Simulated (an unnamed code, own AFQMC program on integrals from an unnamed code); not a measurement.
**AlNH (doublet): AFQMC on the coupled-cluster ladder at distance Al1–N2 = 2.724 Å, cc-pVDZ**

Aim: compute AlNH (doublet) with auxiliary-field quantum Monte Carlo on the same integrals as coupled cluster, and set the energies side by side.

Method: cc-pVDZ, frozen cores; program: unnamed code, Gaussian basis, and an in-house AFQMC program on its integrals; all values are calculated.

Plan: PBE (unrestricted); r2SCAN (unrestricted); PBE0 (unrestricted); B3LYP (unrestricted); wB97M-V (unrestricted); B2PLYP (unrestricted); CCSD(T) on UHF; CCSDT(Q) on UHF; Phaseless AFQMC, CISD trial on UHF; Phaseless AFQMC, first-order trial on UHF; CCSD(T) on ROHF; CCSDT(Q) on ROHF; Phaseless AFQMC, CISD trial on ROHF; Phaseless AFQMC, CID trial on ROHF; Phaseless AFQMC, first-order trial on ROHF.

13 further runs of the same task are left out: 2 for a known fault of the program, 11 that didn't finish.

### Step 1. The geometry

The geometry derives from a PBE0/def2-TZVP stationary point (not a proven minimum). One bond is set to the value named and the two fragments are kept rigid.

3 atoms, charge 0, spin multiplicity 2.

Atoms are counted from 1 here; the program's logs count them from 0.

Bond lengths: N2–H3 1.016 Å.

### Step 2. PBE (unrestricted)

The input, in.yaml:

```yaml
crystal:
  periodic: [false, false, false]
  atoms:
    - {symbol: Al, position_ang: [0.000000, -0.092411, 2.051179]}
    - {symbol: N, position_ang: [0.000000, -0.310868, -0.664047]}
    - {symbol: H, position_ang: [0.000000, 0.403279, -1.387132]}
basis:
  gaussian: {orbitals: cc-pVDZ}
magnetization: {spin_polarized: true, initial_magnetization: 1}
hamiltonian: {xc: {name: PBE}}
output: {orbitals: {seedname: orbitals}}
```

The run is started by

```bash
$ dft run in.yaml --threads 1 --pin off --events-out ev --progress --plain --max-ram 1382MiB
```

The program printed:

```text
Functional definition: PBE
  name "PBE"
  cite "Perdew, Burke & Ernzerhof, Phys. Rev. Lett. 77, 3865 (1996) doi:10.1103/PhysRevLett.77.3865"
  parent pbe
  parameter kappa = 0.804
  parameter beta = 0.06672455060314922
  exchange = pbe_x(kappa = kappa, mu = beta*pi^2/3)
  correlation = pbe_c(beta = beta)
362 factors; integrals over basis functions are off by at most 1.2e-3 eV
mean field evaluation 1: about -8066.0750 eV, gradient 6.1e1 eV
mean field evaluation 2: about -7742.6093 eV, gradient 9.2e1 eV
mean field evaluation 4: about -8055.4588 eV, gradient 6.3e1 eV
mean field evaluation 8: about -8092.9214 eV, gradient 2.9e0 eV
mean field evaluation 16: about -8093.5209 eV, gradient 7.0e-1 eV
mean field evaluation 32: about -8091.1729 eV, gradient 1.4e1 eV
mean field evaluation 64: about -8091.6551 eV, gradient 5.7e-6 eV
mean field evaluation 96: about -8093.4447 eV, gradient 1.8e0 eV
mean field evaluation 128: about -8091.0207 eV, gradient 5.0e0 eV
mean field -8093.52715078 eV, -297.4316368014 hartree, gradient 3.2e-6 eV, S^2 0.873922; 13 other end points of the search recorded, 0 dependent functions left out
reference -8093.52718070 eV, -297.4316379008 hartree; 11, 10 occupied and 26, 27 virtual orbitals, 362 factors
Total energy: -8093.52718070 eV, -297.4316379008 hartree
```

Wall time 4.5 s (1 thread of Arm Neoverse V2, shared host).

From the report: ⟨S²⟩ of the determinant 0.874 (pure doublet: 0.75).

### Step 3. r2SCAN (unrestricted)

Edit in.yaml of step 2 so:

```diff
@@ -9,3 +9,2 @@
 magnetization: {spin_polarized: true, initial_magnetization: 1}
-hamiltonian: {xc: {name: PBE}}
-output: {orbitals: {seedname: orbitals}}
+hamiltonian: {xc: {name: r2SCAN}}
```

Launched as before.

The program printed (excerpt; [...] marks lines left out):

```text
Functional definition: r2SCAN
  name "r2SCAN"
  cite "Furness, Kaplan, Ning, Perdew & Sun, J. Phys. Chem. Lett. 11, 8208 (2020) doi:10.1021/acs.jpclett.0c02405"
  cite "Furness, Kaplan, Ning, Perdew & Sun, J. Phys. Chem. Lett. 11, 9248 (2020) doi:10.1021/acs.jpclett.0c03077"
  parent r2scan
[...]
362 factors; integrals over basis functions are off by at most 1.2e-3 eV
[...]
mean field -8097.31849523 eV, -297.5709661400 hartree, gradient 3.1e-6 eV, S^2 0.989279; 9 other end points of the search recorded, 0 dependent functions left out
reference -8097.31850709 eV, -297.5709665759 hartree; 11, 10 occupied and 26, 27 virtual orbitals, 362 factors
Total energy: -8097.31850709 eV, -297.5709665759 hartree
```

Wall time 7.5 s (1 thread of Arm Neoverse V2, shared host).

From the report: ⟨S²⟩ of the determinant 0.989 (pure doublet: 0.75).

### Step 4. PBE0 (unrestricted)

Edit in.yaml of step 3 so:

```diff
@@ -9,2 +9,3 @@
 magnetization: {spin_polarized: true, initial_magnetization: 1}
-hamiltonian: {xc: {name: r2SCAN}}
+hamiltonian: {xc: {name: PBE0}}
+output: {orbitals: {seedname: orbitals}}
```

The command is unchanged.

The program printed (excerpt; [...] marks lines left out):

```text
Functional definition: PBE0
  name "PBE0"
  cite "Adamo & Barone, J. Chem. Phys. 110, 6158 (1999) doi:10.1063/1.478522"
  cite "Perdew, Burke & Ernzerhof, Phys. Rev. Lett. 77, 3865 (1996) doi:10.1103/PhysRevLett.77.3865"
  parent pbe
[...]
362 factors; integrals over basis functions are off by at most 1.2e-3 eV
[...]
mean field -8094.04025485 eV, -297.4504930281 hartree, gradient 7.3e-6 eV, S^2 0.997393; 7 other end points of the search recorded, 0 dependent functions left out
reference -8094.04027787 eV, -297.4504938741 hartree; 11, 10 occupied and 26, 27 virtual orbitals, 362 factors
Total energy: -8094.04027787 eV, -297.4504938741 hartree
```

Wall time 2.7 s (1 thread of Arm Neoverse V2, shared host).

From the report: ⟨S²⟩ of the determinant 0.997 (pure doublet: 0.75).

### Step 5. B3LYP (unrestricted)

Edit in.yaml of step 4 so:

```diff
@@ -9,3 +9,2 @@
 magnetization: {spin_polarized: true, initial_magnetization: 1}
-hamiltonian: {xc: {name: PBE0}}
-output: {orbitals: {seedname: orbitals}}
+hamiltonian: {xc: {name: B3LYP}}
```

Same command.

The program printed (excerpt; [...] marks lines left out):

```text
Functional definition: B3LYP
  name "B3LYP"
  cite "Stephens, Devlin, Chabalowski & Frisch, J. Phys. Chem. 98, 11623 (1994) doi:10.1021/j100096a001"
  cite "Becke, Phys. Rev. A 38, 3098 (1988) doi:10.1103/PhysRevA.38.3098"
  cite "Lee, Yang & Parr, Phys. Rev. B 37, 785 (1988) doi:10.1103/PhysRevB.37.785"
  cite "Vosko, Wilk & Nusair, Can. J. Phys. 58, 1200 (1980) doi:10.1139/p80-159"
[...]
362 factors; integrals over basis functions are off by at most 1.2e-3 eV
[...]
mean field -8099.61004459 eV, -297.6551790258 hartree, gradient 1.4e-5 eV, S^2 0.928465; 8 other end points of the search recorded, 0 dependent functions left out
reference -8099.61023160 eV, -297.6551858983 hartree; 11, 10 occupied and 26, 27 virtual orbitals, 362 factors
Total energy: -8099.61023160 eV, -297.6551858983 hartree
```

Wall time 2.4 s (1 thread of Arm Neoverse V2, shared host).

From the report: ⟨S²⟩ of the determinant 0.928 (pure doublet: 0.75).

### Step 6. wB97M-V (unrestricted)

Edit in.yaml of step 5 so:

```diff
@@ -9,2 +9,3 @@
 magnetization: {spin_polarized: true, initial_magnetization: 1}
-hamiltonian: {xc: {name: B3LYP}}
+hamiltonian: {xc: {name: wB97M-V}}
+output: {orbitals: {seedname: orbitals}}
```

Same command.

The program printed (excerpt; [...] marks lines left out):

```text
Functional definition: wB97M-V
  name "wB97M-V"
  cite "Mardirossian & Head-Gordon, J. Chem. Phys. 144, 214110 (2016) doi:10.1063/1.4952647"
  cite "Becke, J. Chem. Phys. 107, 8554 (1997) doi:10.1063/1.475007"
  cite "Vydrov & Van Voorhis, J. Chem. Phys. 133, 244103 (2010) doi:10.1063/1.3521275"
  # Of w^i u^j: cxij and so on, Table III.
[...]
  gx(w, u) = 1 - cx + cx01*u + cx10*w
  gss(w, u) = css00 + css04*u^4 + css10*w + css20*w^2 + css43*w^4*u^3
  gos(w, u) = cos00 + cos10*w + (cos20 + cos21*u)*w^2 + (cos60 + cos61*u)*w^6
[...]
      + integral(e_c_pw_mod_opposite_spin*gos(b97_w_opposite, b97_u_opposite)) + vv10(b, c)
362 factors; integrals over basis functions are off by at most 1.2e-3 eV
116 factors; integrals over basis functions are off by at most 1.9e-5 eV
[...]
mean field -8097.95164427 eV, -297.5942339380 hartree, gradient 9.6e-6 eV, S^2 0.844792; 5 other end points of the search recorded, 0 dependent functions left out
reference -8097.95167916 eV, -297.5942352202 hartree; 11, 10 occupied and 26, 27 virtual orbitals, 362 factors
Total energy: -8097.95167916 eV, -297.5942352202 hartree
```

Run time: 10 s. Hardware: 1 thread of Arm Neoverse V2, shared host.

From the report: ⟨S²⟩ of the determinant 0.845 (pure doublet: 0.75).

### Step 7. B2PLYP (unrestricted)

Edit in.yaml of step 6 so:

```diff
@@ -9,3 +9,3 @@
 magnetization: {spin_polarized: true, initial_magnetization: 1}
-hamiltonian: {xc: {name: wB97M-V}}
-output: {orbitals: {seedname: orbitals}}
+hamiltonian: {xc: {name: B2PLYP}}
+correlation: {electrons: outside_noble_gas}
```

Same command.

The program printed (excerpt; [...] marks lines left out):

```text
Functional definition: B2PLYP
  name "B2PLYP"
  cite "Grimme, J. Chem. Phys. 124, 034108 (2006) doi:10.1063/1.2148954"
  cite "Becke, Phys. Rev. A 38, 3098 (1988) doi:10.1103/PhysRevA.38.3098"
  cite "Lee, Yang & Parr, Phys. Rev. B 37, 785 (1988) doi:10.1103/PhysRevB.37.785"
[...]
362 factors; integrals over basis functions are off by at most 1.2e-3 eV
[...]
mean field -8092.61954123 eV, -297.3982827656 hartree, gradient 3.6e-6 eV, S^2 1.201152; 6 other end points of the search recorded, 0 dependent functions left out
6 core orbitals not correlated: weight in the atoms' cores, before any rotation towards them, 1.000 or more for the frozen orbitals, at most 0.000 for the correlated occupied ones
reference -8092.61966018 eV, -297.3982871370 hartree; 5, 4 occupied and 26, 27 virtual orbitals, 362 factors
second order -5.78772562 eV of doubles, -0.00000000 eV of singles
Total energy: -8094.18234610 eV, -297.4557147852 hartree
```

Run time: 3.4 s. Hardware: 1 thread of Arm Neoverse V2, shared host.

From the report: ⟨S²⟩ of the determinant 1.201 (pure doublet: 0.75).

### Step 8. CCSD(T) on UHF

Edit in.yaml of step 7 so:

```diff
@@ -9,3 +9,2 @@
 magnetization: {spin_polarized: true, initial_magnetization: 1}
-hamiltonian: {xc: {name: B2PLYP}}
-correlation: {electrons: outside_noble_gas}
+correlation: {method: ccsd_t, electrons: outside_noble_gas, hamiltonian_folder: ham}
```

Launched as before.

The program printed (excerpt; [...] marks lines left out):

```text
Functional definition: HF
  name "HF"
  cite "Fock, Z. Phys. 61, 126 (1930) doi:10.1007/BF01340294"
  parent pbe
[...]
362 factors; integrals over basis functions are off by at most 1.2e-3 eV
[...]
mean field -8077.62307822 eV, -296.8471729149 hartree, gradient 4.5e-8 eV, S^2 1.685764; 24 other end points of the search recorded, 0 dependent functions left out
determinant -8077.62307822 eV, -296.8471729149 hartree, with singles and doubles -8082.66820240 eV, -297.0325778090 hartree
determinant -8077.56637780 eV, -296.8450892130 hartree, with singles and doubles -8082.44792822 eV, -297.0244828822 hartree
determinant -8076.92517094 eV, -296.8215252957 hartree, with singles and doubles -8081.84928749 eV, -297.0024832410 hartree
determinant -8076.84802483 eV, -296.8186902282 hartree, with singles and doubles -8082.55576721 eV, -297.0284458917 hartree
[...]
determinant -8077.62307822 eV, -296.8471729149 hartree, with singles and doubles -8082.80376935 eV, -297.0375598024 hartree
determinant -8077.56637780 eV, -296.8450892130 hartree, with singles and doubles -8082.49136845 eV, -297.0260792812 hartree
determinant -8076.84802483 eV, -296.8186902282 hartree, with singles and doubles -8082.68972646 eV, -297.0333688037 hartree
determinant -8076.78478909 eV, -296.8163663578 hartree, with singles and doubles -8082.72160499 eV, -297.0345403178 hartree
6 core orbitals not correlated: weight in the atoms' cores, before any rotation towards them, 1.000 or more for the frozen orbitals, at most 0.000 for the correlated occupied ones
reference -8077.62307822 eV, -296.8471729149 hartree; 5, 4 occupied and 26, 27 virtual orbitals, 362 factors
second order -3.88178408 eV of doubles, -0.00000000 eV of singles
cycle   1  -5.18069070 eV  change    4.4e-7 eV  update   3.1e-6
perturbative correction -0.18125983 eV, -0.0066611761 hartree
Total energy: -8082.98502875 eV, -297.0442209624 hartree
```

Run time: 8 s. Hardware: 1 thread of Arm Neoverse V2, shared host.

From the report: ⟨S²⟩ of the determinant 1.686 (pure doublet: 0.75); correlation -5.3620 eV; T1 0.149; largest double amplitude 0.14. The determinant is far from a pure spin state, so its energy mixes those of several spin states (harmless only where they are near-degenerate, as at dissociation).

This run also writes the integrals to the folder ham.

### Step 9. CCSDT(Q) on UHF

Edit in.yaml of step 8 so:

```diff
@@ -9,2 +9,2 @@
 magnetization: {spin_polarized: true, initial_magnetization: 1}
-correlation: {method: ccsd_t, electrons: outside_noble_gas, hamiltonian_folder: ham}
+correlation: {method: ccsdt_q, electrons: outside_noble_gas}
```

Launched as before.

The program printed (excerpt; [...] marks lines left out):

```text
Functional definition: HF
  name "HF"
  cite "Fock, Z. Phys. 61, 126 (1930) doi:10.1007/BF01340294"
  parent pbe
[...]
668 factors; integrals over basis functions are off by at most 1.4e-7 eV
[...]
mean field -8077.62309819 eV, -296.8471736490 hartree, gradient 4.6e-8 eV, S^2 1.685765; 25 other end points of the search recorded, 0 dependent functions left out
determinant -8077.62309819 eV, -296.8471736490 hartree, with singles and doubles -8082.66821851 eV, -297.0325784010 hartree
determinant -8077.56640313 eV, -296.8450901439 hartree, with singles and doubles -8082.44795522 eV, -297.0244838744 hartree
determinant -8076.92519334 eV, -296.8215261187 hartree, with singles and doubles -8081.84919022 eV, -297.0024796664 hartree
determinant -8076.84806484 eV, -296.8186916985 hartree, with singles and doubles -8082.55578289 eV, -297.0284464682 hartree
[...]
determinant -8077.56640313 eV, -296.8450901439 hartree, with singles and doubles -8082.49139602 eV, -297.0260802943 hartree
determinant -8076.84806484 eV, -296.8186916985 hartree, with singles and doubles -8082.68974841 eV, -297.0333696102 hartree
determinant -8076.78481494 eV, -296.8163673077 hartree, with singles and doubles -8082.72163111 eV, -297.0345412778 hartree
6 core orbitals not correlated: weight in the atoms' cores, before any rotation towards them, 1.000 or more for the frozen orbitals, at most 0.000 for the correlated occupied ones
reference -8077.62309819 eV, -296.8471736490 hartree; 5, 4 occupied and 26, 27 virtual orbitals, 668 factors
second order -3.88179931 eV of doubles, -0.00000000 eV of singles
cycle   1  -4.52378003 eV  change   -6.4e-1 eV  update   9.4e-2
[...]
cycle  46  -5.47536056 eV  change    7.4e-9 eV  update   1.2e-7
perturbative correction -0.04476488 eV, -0.0016450789 hartree
Total energy: -8083.14322363 eV, -297.0500345173 hartree
```

It took 21 s on 1 thread of Arm Neoverse V2, shared host.

From the report: ⟨S²⟩ of the determinant 1.686 (pure doublet: 0.75); correlation -5.5201 eV; T1 0.184; largest double amplitude 0.27. The determinant is far from a pure spin state, so its energy mixes those of several spin states (harmless only where they are near-degenerate, as at dissociation).

### Step 10. Phaseless AFQMC, CISD trial on UHF

It reads the integrals that the CCSD(T) run on this determinant wrote.

The run is started by

```bash
$ afqmc ham --method phaseless --trial cisd --walkers 60 --populations 1 --least-time 40 --time-step 0.005 --steps-per-block 50 --equilibration-blocks 40 --max-blocks 300 --target-error 0.00072 --factor-cut 1e-05 --start spin_pure --seed 8293 --release-times 0.24,0.51,0.99,1.62,2.4 --release-step 0.03 --release-every 4 --taylor-order 6
```

The program printed:

```text
orbitals 31  electrons 5 4  factors 212 of 362
reference energy -296.84717291 Eh
CCSD correlation -0.19038664 Eh in 21 cycles, weight of the determinant in the CISD state 0.6083
energy of the start -296.989276 Eh
 block  time / (1/Eh)  mean weight  energy / Eh
     1     0.250  0.9985  -297.011049
     2     0.500  1.0003  -297.023942
     3     0.750  0.9986  -297.030481
     4     1.000  1.0011  -297.028824
     5     1.250  1.0004  -297.036349
     6     1.500  0.9990  -297.045082
     7     1.750  0.9966  -297.041518
     8     2.000  0.9999  -297.043936
     9     2.250  1.0004  -297.033747
    10     2.500  0.9992  -297.044961
    11     2.750  0.9990  -297.044419
    16     4.000  0.9987  -297.044001
    21     5.250  1.0001  -297.065584
    26     6.500  1.0018  -297.066432
    31     7.750  1.0008  -297.046263
    36     9.000  1.0032  -297.042849
    41    10.250  0.9980  -297.050841
    46    11.500  1.0004  -297.052035
    51    12.750  0.9998  -297.048635
    56    14.000  0.9985  -297.046717
    61    15.250  1.0006  -297.051580
    66    16.500  0.9996  -297.048214
    71    17.750  0.9995  -297.034184
    76    19.000  1.0029  -297.043196
    81    20.250  1.0006  -297.043565
    86    21.500  0.9996  -297.038508
    91    22.750  0.9986  -297.047812
    96    24.000  0.9984  -297.034499
   101    25.250  0.9979  -297.052488
   106    26.500  0.9975  -297.039914
   111    27.750  0.9818  -297.035685
   116    29.000  1.0038  -297.040588
   121    30.250  0.9993  -297.035469
   126    31.500  1.0005  -297.039372
   131    32.750  0.9968  -297.036993
   136    34.000  0.9985  -297.051963
   141    35.250  1.0007  -297.044587
   146    36.500  1.0006  -297.042465
   151    37.750  1.0042  -297.038697
   156    39.000  1.0016  -297.046932
   161    40.250  0.9993  -297.029701
   166    41.500  1.0009  -297.043441
   171    42.750  0.9982  -297.040035
   176    44.000  1.0008  -297.038266
   181    45.250  1.0012  -297.062331
   186    46.500  0.9979  -297.045378
   191    47.750  0.9982  -297.037318
   196    49.000  0.9993  -297.043827
   201    50.250  0.9999  -297.043453
   206    51.500  0.9992  -297.052839
blocks merged  error / Eh  count
     1  0.000564  170
     2  0.000669  85
     4  0.000675  42
     8  0.000651  21
    16  0.000633  10
released: time / (1/Eh)  energy / Eh  error  mean overlap
  0.24  -297.045671  0.000974  1.0052
  0.51  -297.047063  0.001193  1.0048
  0.99  -297.047757  0.001002  0.9873
  1.62  -297.050417  0.001863  0.9871
  2.40  -297.051510  0.002021  0.9981
energy -297.046147 +/- 0.000675 Eh
```

Energy -8083.0374 ± 0.0184 eV. Caveats: constraint bias not in the error.

### Step 11. Phaseless AFQMC, first-order trial on UHF (settings varied)

It reads the integrals that the CCSD(T) run on this determinant wrote.

The run is started by

```bash
$ afqmc ham --method phaseless --trial mp1 --walkers 160 --populations 1 --least-time 40 --time-step 0.04 --steps-per-block 5 --equilibration-blocks 50 --max-blocks 5 --target-error 0.00144 --factor-cut 1e-06 --start spin_pure --seed 3321 --taylor-order 6
```

The program printed:

```text
orbitals 31  electrons 5 4  factors 246 of 362
reference energy -296.84717291 Eh
CCSD correlation -0.19038656 Eh in 21 cycles, weight of the determinant in the CISD state 0.6083
energy of the start -297.013461 Eh
 block  time / (1/Eh)  mean weight  energy / Eh
     1     0.200  1.0016  -297.020670
     2     0.400  1.0087  -297.027640
     3     0.600  1.0007  -297.033940
     4     0.800  0.9951  -297.035689
     5     1.000  0.9959  -297.038000
     6     1.200  1.0019  -297.041309
     7     1.400  0.9940  -297.041180
     8     1.600  0.9997  -297.037548
     9     1.800  0.9934  -297.040743
    10     2.000  1.0010  -297.042862
    11     2.200  0.9946  -297.045798
    12     2.400  1.0043  -297.043694
    13     2.600  0.9945  -297.043221
    14     2.800  1.0083  -297.043391
    15     3.000  1.0014  -297.045118
    16     3.200  0.9999  -297.043660
    17     3.400  1.0041  -297.041391
    18     3.600  1.0006  -297.040821
    19     3.800  0.9900  -297.040004
    20     4.000  1.0002  -297.041854
    21     4.200  0.9940  -297.045235
    22     4.400  0.9995  -297.045913
    23     4.600  1.0119  -297.043572
    24     4.800  0.9933  -297.044545
    25     5.000  0.9967  -297.045356
    26     5.200  1.0145  -297.045300
    27     5.400  0.9990  -297.045194
    28     5.600  0.9937  -297.043726
    29     5.800  0.9991  -297.048661
    30     6.000  1.0001  -297.050548
    31     6.200  0.9951  -297.051067
    32     6.400  0.9980  -297.047357
    33     6.600  0.9947  -297.047920
    34     6.800  0.9937  -297.048522
    35     7.000  1.0007  -297.048443
    36     7.200  0.9990  -297.048827
    37     7.400  1.0021  -297.047312
    38     7.600  0.9946  -297.047763
    39     7.800  1.0029  -297.046948
    40     8.000  1.0002  -297.044996
    41     8.200  0.9926  -297.044074
    42     8.400  0.9925  -297.048760
    43     8.600  1.0099  -297.049200
    44     8.800  0.9977  -297.046636
    45     9.000  1.0013  -297.049282
    46     9.200  1.0025  -297.049987
    47     9.400  1.0074  -297.050525
    48     9.600  1.0105  -297.052572
    49     9.800  0.9861  -297.048564
    50    10.000  0.9947  -297.050850
    51    10.200  1.0027  -297.049489
    52    10.400  1.0021  -297.047092
    53    10.600  1.0034  -297.044846
    54    10.800  0.9946  -297.046320
    55    11.000  0.9964  -297.049832
no energy: too few blocks
```

No energy. The run doesn't count as converged.

[end of part 1 of 2]
